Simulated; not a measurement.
# Si2PH (singlet): trial inputs and their diagnosis

3 inputs are run for Si2PH (singlet) as typed; the log has to tell whether the result can be used and what must change.

The runs use an electronic-structure code, Gaussian basis; the settings change from run to run.

18 further runs of the same task are left out: 7 that didn't finish, 11 set aside as unsound or not needed.

**1. The system**

The geometry is a PBE0/def2-TZVP stationary point (not a proven minimum).

4 atoms, charge 0, spin multiplicity 1.

Atoms are counted from 1 here; the program's logs count them from 0.

Bond lengths: Si1–P2 2.139 Å, P2–Si3 2.139 Å, P2–H4 1.450 Å. Angles: Si1–P2–Si3 167.4°, Si1–P2–H4 83.7°, Si3–P2–H4 83.7°.

**2. Input 1**

Contents of in.yaml:

```yaml
crystal:
  periodic: [false, false, false]
  atoms:
    - {symbol: Si, position_ang: [0.000000, 0.068696, 2.125663]}
    - {symbol: P, position_ang: [0.000000, -0.166364, 0.000000]}
    - {symbol: Si, position_ang: [0.000000, 0.068696, -2.125663]}
    - {symbol: H, position_ang: [-0.000001, 1.283999, 0.000000]}
basis:
  gaussian: {orbitals: 6-31G}
correlation: {active_space: {window: {electrons: 2, orbitals: 2}}}
magnetization: {spin_polarized: true, initial_magnetization: 0}
```

Run with:

```
$ dft run in.yaml --threads 1 --pin off --events-out ev --progress --plain --max-ram 2393MiB
```

Log:

```text
Error: invalid value for `correlation.active_space`: it starts from restricted Hartree–Fock orbitals; set hamiltonian.xc: hf without magnetization.spin_polarized
```

It took 0.03 s on 1 thread of Arm Neoverse V1, shared host.

**Diagnosis.** The run was refused. An active space is asked on unrestricted orbitals. Cure: drop spin_polarized: true.

**3. Input 2**

Contents of in.yaml:

```yaml
crystal:
  periodic: [false, false, false]
  atoms:
    - {symbol: Si, position_ang: [0.000000, 0.068696, 2.125663]}
    - {symbol: P, position_ang: [0.000000, -0.166364, 0.000000]}
    - {symbol: Si, position_ang: [0.000000, 0.068696, -2.125663]}
    - {symbol: H, position_ang: [-0.000001, 1.283999, 0.000000]}
basis:
  gaussian: {orbitals: cc-pVDZ}
magnetization: {spin_polarized: true, initial_magnetization: 4}
hamiltonian: {xc: hf}
output: {orbitals: {seedname: orbitals}}
```

The command is unchanged.

Log, shortened:

```text
Functional definition: HF
  name "HF"
  cite "Fock, Z. Phys. 61, 126 (1930) doi:10.1007/BF01340294"
  parent pbe
[...]
606 factors; integrals over basis functions are off by at most 1.4e-3 eV
[...]
mean field -25006.84773413 eV, -918.9847039791 hartree, gradient 2.5e-5 eV, S^2 6.217238; 6 other end points of the search recorded, 0 dependent functions left out
reference -25006.84773413 eV, -918.9847039791 hartree; 24, 20 occupied and 35, 39 virtual orbitals, 606 factors
Total energy: -25006.84773413 eV, -918.9847039791 hartree
```

Wall time 4.2 s (1 thread of Arm Neoverse V1, shared host).

What is wrong: The run converged, which proves nothing about the input. Far too many unpaired electrons are asked for. Its energy belongs to the state of multiplicity 5, not to the singlet that was meant. Fix: set initial_magnetization to that of the wanted state.

**4. Input 3**

Contents of in.yaml:

```yaml
crystal:
  periodic: [false, false, false]
  atoms:
    - {symbol: Si, position_ang: [0.050000, 0.133636, 0.300000]}
    - {symbol: P, position_ang: [0.000000, -0.166364, 0.000000]}
    - {symbol: Si, position_ang: [0.000000, 0.068696, -2.125663]}
    - {symbol: H, position_ang: [-0.000001, 1.283999, 0.000000]}
basis:
  gaussian: {orbitals: def2-SVPD}
magnetization: {spin_polarized: false}
correlation: {method: ccsd_t, electrons: valence}
```

Same command.

Log, shortened:

```text
Functional definition: HF
  name "HF"
  cite "Fock, Z. Phys. 61, 126 (1930) doi:10.1007/BF01340294"
  parent pbe
[...]
771 factors; integrals over basis functions are off by at most 3.7e-4 eV
[...]
mean field -23983.06821506 eV, -881.3615005958 hartree, gradient 2.6e-6 eV, S^2 0.000000; 7 other end points of the search recorded, 0 dependent functions left out; unrestricted orbitals would lower it
[...]
determinant -23983.06821506 eV, -881.3615005958 hartree, with singles and doubles -23990.97611851 eV, -881.6521106875 hartree
determinant -23982.12766974 eV, -881.3269361930 hartree, with singles and doubles -23990.14333599 eV, -881.6215064946 hartree
15 core orbitals not correlated, not the lowest: weight in the atoms' cores, before any rotation towards them, 0.401 or more for the frozen orbitals, at most 0.350 for the correlated occupied ones
reference -23983.06821506 eV, -881.3615005958 hartree; 7, 7 occupied and 58, 58 virtual orbitals, 771 factors
second order -6.87051385 eV of doubles, -0.00000000 eV of singles
cycle   1  -7.89415040 eV  change   -1.9e-1 eV  update   2.2e-2
[...]
cycle  22  -7.91427596 eV  change    3.0e-6 eV  update   5.1e-6
perturbative correction -0.33764484 eV, -0.0124082190 hartree
Total energy: -23991.32013586 eV, -881.6647530920 hartree
```

It took 9 s on 1 thread of Arm Neoverse V1, shared host.

What is wrong: The run converged, which proves nothing about the input. One atom lies on top of another. The shortest distance is 0.43 Å, against 1.45 Å in the geometry of step 1. Its energy belongs to another geometry. Fix: restore its position.

**5. Summary**

```tsv
input	level	ended	cause	time
1	CASSCF(2,2)/6-31G	refused	an active space is asked on unrestricted orbitals	0.03 s
2	HF/cc-pVDZ	converged	far too many unpaired electrons are asked for	4.2 s
3	CCSD(T) on RHF/def2-SVPD	converged	one atom lies on top of another	9 s
```

1 refused, 2 converged. The input that converges on a wrong geometry or spin is the dangerous one: no error points at it, so geometry and ⟨S²⟩ have to be checked.
